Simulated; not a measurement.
# NO+ (singlet): wave-function methods side by side at distance N1–O2 = 2.806 Å, 6-31G

Aim: climb from Hartree-Fock through coupled cluster and multireference methods for NO+ (singlet) at one geometry and basis, and see what each rung misses.

Program: an electronic-structure code, Gaussian basis. Level of theory: 6-31G, core rule «outside noble gas», up to 2 orbitals frozen. These are calculated values, not measurements.

The runs, in order: UHF; CCSD(T) on UHF; CISD; CCSDT(Q) on UHF; CISDTQ; CCSDTQ on RHF; CCSDTQ on UHF; CASSCF and MRCISD+Q, 2 electrons in 2 orbitals; CASSCF and NEVPT2, 2 electrons in 2 orbitals; CASSCF and MRCISD+Q, 10 electrons in 8 orbitals; CASSCF and NEVPT2, 10 electrons in 8 orbitals; Full CI.

36 further runs of the same task are left out: 11 for a known fault of the program, 16 that didn't finish, 9 set aside as unsound or not needed. Runs told in other sessions of the task aren't counted.

## Step 1: What is computed

The geometry derives from a PBE0/def2-TZVP stationary point (not a proven minimum). One bond is set to the value named and the two fragments are kept rigid.

2 atoms, charge 1, spin multiplicity 1.

Atoms are counted from 1 here; the program's logs count them from 0.

No contacts short enough for the rule that draws bonds.

Geometry (Å):

```
N     0.0000    0.0000    0.0000
O     0.0000    0.0000    2.8060
```

In the tables R marks a restricted determinant and U an unrestricted one; 'pair' is the active space of 2 electrons in 2 orbitals; 'valence' is the active space of 10 electrons in 8 orbitals; energies count from the table's Hartree-Fock row.

## Step 2: UHF

Contents of in.yaml:

```yaml
crystal:
  periodic: [false, false, false]
  atoms:
    - {symbol: N, position_ang: [0.000000, 0.000000, 0.000000]}
    - {symbol: O, position_ang: [0.000000, 0.000000, 2.806000]}
basis:
  gaussian: {orbitals: 6-31G}
total_charge: 1
magnetization: {spin_polarized: true, initial_magnetization: 0}
hamiltonian: {xc: hf}
output: {orbitals: {seedname: orbitals}}
```

On the command line:

```console
$ dft run in.yaml --threads 1 --pin off --events-out ev --progress --plain --max-ram 2393MiB
```

What it wrote:

```text
Functional definition: HF
  name "HF"
  cite "Fock, Z. Phys. 61, 126 (1930) doi:10.1007/BF01340294"
  parent pbe
  exchange = exact_x
  correlation = 0
207 factors; integrals over basis functions are off by at most 2.9e-4 eV
mean field evaluation 1: about -3421.5507 eV, gradient 7.3e1 eV
mean field evaluation 2: about -3421.5638 eV, gradient 7.3e1 eV
mean field evaluation 4: about -3311.1532 eV, gradient 1.1e2 eV
mean field evaluation 8: about -3443.6164 eV, gradient 6.9e1 eV
mean field evaluation 16: about -3493.8714 eV, gradient 7.7e-2 eV
mean field evaluation 32: about -3498.3712 eV, gradient 2.1e-4 eV
mean field evaluation 64: about -3498.3518 eV, gradient 9.0e-2 eV
mean field evaluation 96: about -3498.7458 eV, gradient 6.8e-1 eV
mean field evaluation 128: about -3500.3930 eV, gradient 6.1e0 eV
mean field evaluation 160: about -3498.4914 eV, gradient 3.6e0 eV
mean field evaluation 192: about -3493.8695 eV, gradient 1.0e-3 eV
mean field -3502.95821392 eV, -128.7313399711 hartree, gradient 1.7e-6 eV, S^2 2.981678; 6 other end points of the search recorded, 0 dependent functions left out
reference -3502.95821392 eV, -128.7313399711 hartree; 7, 7 occupied and 11, 11 virtual orbitals, 207 factors
Total energy: -3502.95821392 eV, -128.7313399711 hartree
```

Wall time 0.27 s (1 thread of Arm Neoverse V2, shared host).

From the report: ⟨S²⟩ of the determinant 2.982 (pure singlet: 0.00). The determinant of HF (⟨S²⟩ 2.98) is far from a pure spin state, so its energy mixes those of several spin states; that is harmless only where they are near-degenerate.

The unrestricted solution breaks the spin symmetry, so the restricted determinant is unstable here.

## Step 3: CCSD(T) on UHF

Changes to in.yaml since step 2:

```diff
@@ -9,3 +9,2 @@
 magnetization: {spin_polarized: true, initial_magnetization: 0}
-hamiltonian: {xc: hf}
-output: {orbitals: {seedname: orbitals}}
+correlation: {method: ccsd_t, electrons: outside_noble_gas}
```

The command is unchanged.

What it wrote, shortened:

```text
Functional definition: HF
  name "HF"
  cite "Fock, Z. Phys. 61, 126 (1930) doi:10.1007/BF01340294"
  parent pbe
[...]
207 factors; integrals over basis functions are off by at most 2.9e-4 eV
[...]
mean field -3502.95821392 eV, -128.7313399711 hartree, gradient 1.7e-6 eV, S^2 2.981678; 17 other end points of the search recorded, 0 dependent functions left out
determinant -3502.95821392 eV, -128.7313399711 hartree, with singles and doubles -3504.84183119 eV, -128.8005616289 hartree
determinant -3500.88155780 eV, -128.6550242665 hartree, with singles and doubles -3503.51998434 eV, -128.7519846533 hartree
determinant -3500.71281068 eV, -128.6488229242 hartree, with singles and doubles -3503.31326849 eV, -128.7443879862 hartree
determinant -3500.69693443 eV, -128.6482394826 hartree, with singles and doubles -3503.31130242 eV, -128.7443157343 hartree
determinant -3500.69005250 eV, -128.6479865764 hartree, with singles and doubles -3503.29864082 eV, -128.7438504288 hartree
determinant -3498.77049237 eV, -128.5774440428 hartree, with singles and doubles -3502.46197834 eV, -128.7131036499 hartree
determinant -3493.86954282 eV, -128.3973374688 hartree, with singles and doubles -3497.98356083 eV, -128.5485248422 hartree
2 core orbitals not correlated: weight in the atoms' cores, before any rotation towards them, 1.000 or more for the frozen orbitals, at most 0.000 for the correlated occupied ones
reference -3502.95821392 eV, -128.7313399711 hartree; 5, 5 occupied and 11, 11 virtual orbitals, 207 factors
second order -1.38964933 eV of doubles, -0.00000000 eV of singles
cycle   1  -1.88382139 eV  change   -2.0e-4 eV  update   5.9e-3
[...]
cycle  31  -1.90886976 eV  change   -4.9e-6 eV  update   3.1e-6
perturbative correction -0.04108398 eV, -0.0015098085 hartree
Total energy: -3504.90816766 eV, -128.8029994495 hartree
```

It took 1.1 s on 1 thread of Arm Neoverse V2, shared host.

From the report: ⟨S²⟩ of the determinant 2.982 (pure singlet: 0.00); correlation -1.9500 eV; T1 0.069; largest double amplitude 0.07. The determinant of CCSD(T) (⟨S²⟩ 2.98) is far from a pure spin state, so its energy mixes those of several spin states; high orders of coupled cluster remove much of that, low ones don't.

## Step 4: CISD

Changes to in.yaml since step 3:

```diff
@@ -8,3 +8,2 @@
 total_charge: 1
-magnetization: {spin_polarized: true, initial_magnetization: 0}
-correlation: {method: ccsd_t, electrons: outside_noble_gas}
+correlation: {active_space: {ras: {orbitals: [5, 0, 11], electrons: 10, max_holes: 2, max_particles: 2}, fixed_orbitals: true}}
```

The command is unchanged.

What it wrote, shortened:

```text
Functional definition: HF
  name "HF"
  cite "Fock, Z. Phys. 61, 126 (1930) doi:10.1007/BF01340294"
  parent pbe
[...]
207 factors; integrals over basis functions are off by at most 2.9e-4 eV
[...]
mean field -3494.40111963 eV, -128.4168725564 hartree, gradient 1.1e-6 eV, S^2 0.000000; 20 other end points of the search recorded, 0 dependent functions left out
reference -3494.40111963 eV, -128.4168725564 hartree; 7, 7 occupied and 11, 11 virtual orbitals, 207 factors
state -3500.95438344 eV, -128.6577005593 hartree
Total energy: -3500.95438344 eV, -128.6577005593 hartree
```

Run time: 0.36 s. Hardware: 1 thread of Arm Neoverse V2, shared host.

From the report: 1,206 determinants.

## Step 5: CCSDT(Q) on UHF

Contents of in.yaml:

```yaml
crystal:
  periodic: [false, false, false]
  atoms:
    - {symbol: N, position_ang: [0.000000, 0.000000, 0.000000]}
    - {symbol: O, position_ang: [0.000000, 0.000000, 2.806000]}
basis:
  gaussian: {orbitals: 6-31G}
total_charge: 1
magnetization: {spin_polarized: true, initial_magnetization: 0}
correlation: {method: ccsdt_q, electrons: outside_noble_gas}
```

Same command.

What it wrote, shortened:

```text
Functional definition: HF
  name "HF"
  cite "Fock, Z. Phys. 61, 126 (1930) doi:10.1007/BF01340294"
  parent pbe
[...]
322 factors; integrals over basis functions are off by at most 2.6e-8 eV
[...]
mean field -3502.95825486 eV, -128.7313414756 hartree, gradient 1.7e-6 eV, S^2 2.981678; 16 other end points of the search recorded, 0 dependent functions left out
determinant -3502.95825486 eV, -128.7313414756 hartree, with singles and doubles -3504.84189221 eV, -128.8005638716 hartree
determinant -3500.88161184 eV, -128.6550262524 hartree, with singles and doubles -3503.52007343 eV, -128.7519879274 hartree
determinant -3500.71285134 eV, -128.6488244184 hartree, with singles and doubles -3503.31335050 eV, -128.7443909999 hartree
determinant -3500.69697194 eV, -128.6482408613 hartree, with singles and doubles -3503.31137815 eV, -128.7443185173 hartree
determinant -3500.69009669 eV, -128.6479882006 hartree, with singles and doubles -3503.29872242 eV, -128.7438534278 hartree
determinant -3498.77053744 eV, -128.5774456989 hartree, with singles and doubles -3502.46205587 eV, -128.7131064993 hartree
determinant -3493.86959073 eV, -128.3973392295 hartree, with singles and doubles -3497.98365911 eV, -128.5485284539 hartree
2 core orbitals not correlated: weight in the atoms' cores, before any rotation towards them, 1.000 or more for the frozen orbitals, at most 0.000 for the correlated occupied ones
reference -3502.95825486 eV, -128.7313414756 hartree; 5, 5 occupied and 11, 11 virtual orbitals, 322 factors
second order -1.38966555 eV of doubles, -0.00000000 eV of singles
cycle   1  -1.64592720 eV  change   -2.6e-1 eV  update   4.9e-2
[...]
cycle  61  -1.98962864 eV  change    5.6e-8 eV  update   1.2e-6
perturbative correction -0.00944756 eV, -0.0003471913 hartree
Total energy: -3504.95733106 eV, -128.8048061710 hartree
```

It took 4.3 s on 1 thread of Arm Neoverse V2, shared host.

From the report: ⟨S²⟩ of the determinant 2.982 (pure singlet: 0.00); correlation -1.9991 eV; T1 0.085; largest double amplitude 0.19. The determinant of CCSDT(Q) (⟨S²⟩ 2.98) is far from a pure spin state, so its energy mixes those of several spin states; high orders of coupled cluster remove much of that, low ones don't.

## Step 6: CISDTQ

Contents of in.yaml:

```yaml
crystal:
  periodic: [false, false, false]
  atoms:
    - {symbol: N, position_ang: [0.000000, 0.000000, 0.000000]}
    - {symbol: O, position_ang: [0.000000, 0.000000, 2.806000]}
basis:
  gaussian: {orbitals: 6-31G}
total_charge: 1
correlation: {active_space: {ras: {orbitals: [5, 0, 11], electrons: 10, max_holes: 4, max_particles: 4}, fixed_orbitals: true}}
```

Same command.

What it wrote, shortened:

```text
Functional definition: HF
  name "HF"
  cite "Fock, Z. Phys. 61, 126 (1930) doi:10.1007/BF01340294"
  parent pbe
[...]
207 factors; integrals over basis functions are off by at most 2.9e-4 eV
[...]
mean field -3494.40111963 eV, -128.4168725564 hartree, gradient 1.1e-6 eV, S^2 0.000000; 20 other end points of the search recorded, 0 dependent functions left out
reference -3494.40111963 eV, -128.4168725564 hartree; 7, 7 occupied and 11, 11 virtual orbitals, 207 factors
state -3504.51845650 eV, -128.7886778283 hartree
Total energy: -3504.51845650 eV, -128.7886778283 hartree
```

Wall time 2.1 s (1 thread of Arm Neoverse V2, shared host).

From the report: 139,540 determinants.

## Step 7: CCSDTQ on RHF

Changes to in.yaml since step 6:

```diff
@@ -8,2 +8,3 @@
 total_charge: 1
-correlation: {active_space: {ras: {orbitals: [5, 0, 11], electrons: 10, max_holes: 4, max_particles: 4}, fixed_orbitals: true}}
+magnetization: {spin_polarized: false}
+correlation: {method: ccsdtq, electrons: outside_noble_gas}
```

Same command.

What it wrote:

```text
Functional definition: HF
  name "HF"
  cite "Fock, Z. Phys. 61, 126 (1930) doi:10.1007/BF01340294"
  parent pbe
  exchange = exact_x
  correlation = 0
322 factors; integrals over basis functions are off by at most 2.6e-8 eV
mean field evaluation 1: about -3421.5507 eV, gradient 1.0e2 eV
mean field evaluation 2: about -3421.5638 eV, gradient 1.0e2 eV
mean field evaluation 4: about -3311.1534 eV, gradient 1.5e2 eV
mean field evaluation 8: about -3443.6167 eV, gradient 9.7e1 eV
mean field evaluation 16: about -3493.8696 eV, gradient 8.7e-2 eV
mean field evaluation 32: about -3494.3995 eV, gradient 5.4e-1 eV
mean field evaluation 64: about -3493.8696 eV, gradient 2.6e-6 eV
mean field evaluation 96: about -3494.0561 eV, gradient 1.2e-3 eV
mean field evaluation 128: about -3494.0895 eV, gradient 3.7e-1 eV
mean field evaluation 160: about -3494.4010 eV, gradient 4.2e-2 eV
mean field evaluation 192: about -3494.4121 eV, gradient 5.9e-3 eV
mean field evaluation 224: about -3469.9191 eV, gradient 1.5e1 eV
mean field evaluation 256: about -3494.0561 eV, gradient 2.2e-5 eV
mean field evaluation 288: about -3494.3713 eV, gradient 3.7e-1 eV
mean field evaluation 320: about -3493.7307 eV, gradient 8.0e-2 eV
mean field evaluation 352: about -3494.4012 eV, gradient 4.7e-4 eV
mean field evaluation 384: about -3494.0533 eV, gradient 1.8e-1 eV
mean field evaluation 416: about -3493.7308 eV, gradient 8.6e-3 eV
mean field evaluation 448: about -3466.5456 eV, gradient 2.1e-2 eV
mean field evaluation 480: about -3476.9523 eV, gradient 3.0e1 eV
mean field evaluation 512: about -3468.8881 eV, gradient 1.3e1 eV
mean field evaluation 544: about -3468.8416 eV, gradient 1.0e-1 eV
mean field evaluation 576: about -3494.3681 eV, gradient 1.6e-1 eV
mean field evaluation 608: about -3494.3684 eV, gradient 1.1e-1 eV
mean field evaluation 640: about -3493.8696 eV, gradient 1.6e-2 eV
mean field evaluation 672: about -3494.0561 eV, gradient 1.8e-4 eV
mean field evaluation 704: about -3494.3684 eV, gradient 1.7e-3 eV
mean field evaluation 736: about -3494.1961 eV, gradient 4.3e0 eV
mean field evaluation 768: about -3494.3684 eV, gradient 4.2e-6 eV
mean field -3494.40116015 eV, -128.4168740453 hartree, gradient 1.0e-6 eV, S^2 0.000000; 22 other end points of the search recorded, 0 dependent functions left out; unrestricted orbitals would lower it
[... 8 lines left out ...]
determinant -3494.40116015 eV, -128.4168740453 hartree, with singles and doubles -3498.74205655 eV, -128.5763990455 hartree
determinant -3494.36843047 eV, -128.4156712518 hartree, with singles and doubles -3498.70937198 eV, -128.5751979099 hartree
determinant -3494.05610543 eV, -128.4041935183 hartree, with singles and doubles -3498.25722103 eV, -128.5585816689 hartree
determinant -3493.86959073 eV, -128.3973392295 hartree, with singles and doubles -3498.00290363 eV, -128.5492356769 hartree
determinant -3493.73077697 eV, -128.3922379179 hartree, with singles and doubles -3497.93539030 eV, -128.5467546077 hartree
determinant -3494.40116015 eV, -128.4168740453 hartree, with singles and doubles -3499.01750635 eV, -128.5865216390 hartree
determinant -3494.36843047 eV, -128.4156712518 hartree, with singles and doubles -3499.01786385 eV, -128.5865347771 hartree
determinant -3494.05610543 eV, -128.4041935183 hartree, with singles and doubles -3498.54155800 eV, -128.5690308599 hartree
[... 1 line left out ...]
unrestricted determinant -3502.95825486 eV, -128.7313414756 hartree, S^2 2.9817
2 core orbitals not correlated: weight in the atoms' cores, before any rotation towards them, 1.000 or more for the frozen orbitals, at most 0.000 for the correlated occupied ones
[... 1 line left out ...]
second order -3.02965832 eV of doubles, -0.00000000 eV of singles
[... 362 lines left out ...]
the amplitudes didn't converge, or were refused; trying again from the screening CCSD amplitudes
[... 327 lines left out ...]
Error: not converged in 300 cycles: update norm 8.347e-2, energy change -4.772e-5 eV, smallest ratio of the change in the update to the step in singles and doubles: 3.7e-2
```

Wall time 2.4 min (1 thread of Arm Neoverse V2, shared host).

The run did not converge; it gives no energy for the table.

## Step 8: CCSDTQ on UHF

Changes to in.yaml since step 7:

```diff
@@ -8,3 +8,3 @@
 total_charge: 1
-magnetization: {spin_polarized: false}
+magnetization: {spin_polarized: true, initial_magnetization: 0}
 correlation: {method: ccsdtq, electrons: outside_noble_gas}
```

Launched as before.

What it wrote, shortened:

```text
Functional definition: HF
  name "HF"
  cite "Fock, Z. Phys. 61, 126 (1930) doi:10.1007/BF01340294"
  parent pbe
[...]
322 factors; integrals over basis functions are off by at most 2.6e-8 eV
[...]
mean field -3502.95825486 eV, -128.7313414756 hartree, gradient 1.7e-6 eV, S^2 2.981678; 16 other end points of the search recorded, 0 dependent functions left out
determinant -3502.95825486 eV, -128.7313414756 hartree, with singles and doubles -3504.84189221 eV, -128.8005638716 hartree
determinant -3500.88161184 eV, -128.6550262524 hartree, with singles and doubles -3503.52007343 eV, -128.7519879274 hartree
determinant -3500.71285134 eV, -128.6488244184 hartree, with singles and doubles -3503.31335050 eV, -128.7443909999 hartree
determinant -3500.69697194 eV, -128.6482408613 hartree, with singles and doubles -3503.31137815 eV, -128.7443185173 hartree
determinant -3500.69009669 eV, -128.6479882006 hartree, with singles and doubles -3503.29872242 eV, -128.7438534278 hartree
determinant -3498.77053744 eV, -128.5774456989 hartree, with singles and doubles -3502.46205587 eV, -128.7131064993 hartree
determinant -3493.86959073 eV, -128.3973392295 hartree, with singles and doubles -3497.98365911 eV, -128.5485284539 hartree
2 core orbitals not correlated: weight in the atoms' cores, before any rotation towards them, 1.000 or more for the frozen orbitals, at most 0.000 for the correlated occupied ones
reference -3502.95825486 eV, -128.7313414756 hartree; 5, 5 occupied and 11, 11 virtual orbitals, 322 factors
second order -1.38966555 eV of doubles, -0.00000000 eV of singles
cycle   1  -1.64592720 eV  change   -2.6e-1 eV  update   4.9e-2
[...]
cycle 154  -1.99942324 eV  change   -1.7e-7 eV  update   1.1e-6
Total energy: -3504.95767810 eV, -128.8048189245 hartree
```

Run time: 2.5 min. Hardware: 1 thread of Arm Neoverse V2, shared host; peak memory 0.39 GiB.

From the report: ⟨S²⟩ of the determinant 2.982 (pure singlet: 0.00); correlation -1.9994 eV; T1 0.088; largest double amplitude 0.22. The determinant of CCSDTQ (⟨S²⟩ 2.98) is far from a pure spin state, so its energy mixes those of several spin states; high orders of coupled cluster remove much of that, low ones don't.

## Step 9: CASSCF and MRCISD+Q, 2 electrons in 2 orbitals

Changes to in.yaml since step 8:

```diff
@@ -8,3 +8,2 @@
 total_charge: 1
-magnetization: {spin_polarized: true, initial_magnetization: 0}
-correlation: {method: ccsdtq, electrons: outside_noble_gas}
+correlation: {method: fic_mrcisd_q, electrons: outside_noble_gas, active_space: {window: {electrons: 2, orbitals: 2}}}
```

Launched as before.

What it wrote, shortened:

```text
Functional definition: HF
  name "HF"
  cite "Fock, Z. Phys. 61, 126 (1930) doi:10.1007/BF01340294"
  parent pbe
[...]
207 factors; integrals over basis functions are off by at most 2.9e-4 eV
[...]
mean field -3494.40111963 eV, -128.4168725564 hartree, gradient 1.1e-6 eV, S^2 0.000000; 20 other end points of the search recorded, 0 dependent functions left out; unrestricted orbitals would lower it
reference -3494.40111963 eV, -128.4168725564 hartree; 7, 7 occupied and 11, 11 virtual orbitals, 207 factors
state -3495.49588640 eV, -128.4571044931 hartree
contracted CI cycle   1: correlation 0.00000000 eV, 0.0000000000 hartree, residual 1.51e1 eV
contracted CI cycle   2: correlation -3.11654613 eV, -0.1145309576 hartree, residual 3.09e0 eV
contracted CI cycle   3: correlation -3.30786246 eV, -0.1215617033 hartree, residual 1.78e0 eV
[...]
contracted CI cycle  61: correlation -3.71516169 eV, -0.1365296739 hartree, residual 5.04e-4 eV
contracted CI cycle  62: correlation -3.71516170 eV, -0.1365296742 hartree, residual 3.92e-4 eV
contracted CI cycle  63: correlation -3.71516170 eV, -0.1365296743 hartree, residual 3.55e-4 eV
contracted CI cycle  64: correlation -3.71516171 eV, -0.1365296745 hartree, residual 4.24e-4 eV
contracted CI cycle  65: correlation -3.71516176 eV, -0.1365296765 hartree, residual 3.52e-3 eV
contracted CI cycle  66: correlation -3.71516169 eV, -0.1365296739 hartree, residual 5.34e-4 eV
contracted CI cycle  67: correlation -3.71516170 eV, -0.1365296741 hartree, residual 2.30e-4 eV
state -3494.77690330 eV, -128.4306823512 hartree; corrected -3498.97022501 eV, -128.5847840820 hartree
state -3495.49588640 eV, -128.4571044931 hartree; corrected -3499.30685478 eV, -128.5971549980 hartree
[...]
the orbitals are reached from a further start. From the first start the search ends at -3495.45306256 eV, -128.4555307460 hartree
Total energy: -3499.30685478 eV, -128.5971549980 hartree
```

Run time: 1.5 s. Hardware: 1 thread of Arm Neoverse V2, shared host.

From the report: 4 determinants; active occupations 1.01, 0.99.

## Step 10: CASSCF and NEVPT2, 2 electrons in 2 orbitals

Changes to in.yaml since step 9:

```diff
@@ -8,2 +8,2 @@
 total_charge: 1
-correlation: {method: fic_mrcisd_q, electrons: outside_noble_gas, active_space: {window: {electrons: 2, orbitals: 2}}}
+correlation: {method: sc_nevpt2, electrons: outside_noble_gas, active_space: {window: {electrons: 2, orbitals: 2}}}
```

Launched as before.

What it wrote, shortened:

```text
Functional definition: HF
  name "HF"
  cite "Fock, Z. Phys. 61, 126 (1930) doi:10.1007/BF01340294"
  parent pbe
[...]
207 factors; integrals over basis functions are off by at most 2.9e-4 eV
[...]
mean field -3494.40111963 eV, -128.4168725564 hartree, gradient 1.1e-6 eV, S^2 0.000000; 20 other end points of the search recorded, 0 dependent functions left out; unrestricted orbitals would lower it
reference -3494.40111963 eV, -128.4168725564 hartree; 7, 7 occupied and 11, 11 virtual orbitals, 207 factors
state -3495.49588640 eV, -128.4571044931 hartree
state -3495.49588640 eV, -128.4571044931 hartree; corrected -3498.10232659 eV, -128.5528894033 hartree
state -3494.99810397 eV, -128.4388113262 hartree
state -3494.99810397 eV, -128.4388113262 hartree; corrected -3497.58095186 eV, -128.5337292353 hartree
state -3495.49588640 eV, -128.4571044931 hartree; corrected -3498.10232659 eV, -128.5528894033 hartree
state -3495.45306256 eV, -128.4555307460 hartree
state -3495.45306256 eV, -128.4555307460 hartree; corrected -3498.05429659 eV, -128.5511243334 hartree
state -3495.49588640 eV, -128.4571044931 hartree; corrected -3498.10232659 eV, -128.5528894033 hartree
state -3494.77690330 eV, -128.4306823512 hartree
state -3494.77690330 eV, -128.4306823512 hartree; corrected -3497.50548574 eV, -128.5309559065 hartree
state -3495.49588640 eV, -128.4571044931 hartree; corrected -3498.10232659 eV, -128.5528894033 hartree
[...]
the orbitals are reached from a further start. From the first start the search ends at -3495.45306256 eV, -128.4555307460 hartree
Total energy: -3498.10232659 eV, -128.5528894033 hartree
```

Run time: 0.72 s. Hardware: 1 thread of Arm Neoverse V2, shared host.

From the report: 4 determinants; active occupations 1.01, 0.99.

(Continued in part 2 of 2.)
